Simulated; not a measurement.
# How the interlayer binding energy of 1T (CdI2-type) ZrS2 moves with the method

Reference value: 17.0 meV/Å² (published RPA@PBE value, bulk, per in-plane cell area per layer; no zero-point energy; arXiv:1612.03524).

Question: What do LDA, PBE, PBEsol, PBE-D3(BJ), PBE-D4, rVV10, r²SCAN, r²SCAN-D4, r²SCAN+rVV10, HSE06-D3(BJ), PBE0-D3(BJ) give, and how far is each from the reference?

Answer: 
```json
[
 {"level (code)": "LDA", "value (meV/Å²)": "13.3", "cell (Å³/atom)": "21.09", "difference (%)": "-22"},
 {"level (code)": "PBE", "value (meV/Å²)": "0.7", "cell (Å³/atom)": "26.53", "difference (%)": "-96"},
 {"level (code)": "PBEsol", "value (meV/Å²)": "3.7", "cell (Å³/atom)": "22.36", "difference (%)": "-78"},
 {"level (code)": "PBE-D3(BJ)", "value (meV/Å²)": "25.7", "cell (Å³/atom)": "21.81", "difference (%)": "+51"},
 {"level (code)": "PBE-D4", "value (meV/Å²)": "17.6", "cell (Å³/atom)": "22.36", "difference (%)": "+3.5"},
 {"level (code)": "rVV10", "value (meV/Å²)": "22.9", "cell (Å³/atom)": "23.08", "difference (%)": "+35"},
 {"level (code)": "r²SCAN", "value (meV/Å²)": "4.5", "cell (Å³/atom)": "23.98", "difference (%)": "-74"},
 {"level (code)": "r²SCAN-D4", "value (meV/Å²)": "13.6", "cell (Å³/atom)": "23.20", "difference (%)": "-20"},
 {"level (code)": "r²SCAN+rVV10", "value (meV/Å²)": "17.9", "cell (Å³/atom)": "22.84", "difference (%)": "+5.3"},
 {"level (code)": "HSE06-D3(BJ)", "value (meV/Å²)": "36.1", "cell (Å³/atom)": "21.81", "difference (%)": "+112"},
 {"level (code)": "PBE0-D3(BJ)", "value (meV/Å²)": "29.4", "cell (Å³/atom)": "21.81", "difference (%)": "+73"}
]
```

Once the reference is moved by up to 10.0 % (a margin picked here for doubts on the reference and the settings) and values within 3.3 % count as equal, the nearest can be PBE-D4 (+3.5 %), r²SCAN+rVV10 (+5.3 %), r²SCAN-D4 (-20 %) or LDA (-22 %). By the same margin the farthest can be HSE06-D3(BJ) (+112 %) or PBE (-96 %).

The reference is itself a calculation, with limits of its own.  LDA: LDA has no dispersion term either, though it tends to give short spacings of layers, chains or molecules. PBE, PBEsol, r²SCAN: the cell comes from a level without a dispersion term, which matters for the spacing of layers, chains or molecules. Values are at the level's own equilibrium cell; HSE06-D3(BJ) at the PBE-D3(BJ) cell; PBE0-D3(BJ) at the PBE-D3(BJ) cell. The program's density-functional and Hartree–Fock values are scalar-relativistic unless marked +SOC, with PAW data made under PBE.

Differences are worked out from the printed values.

The program is a quantum-chemistry and plane-wave code.
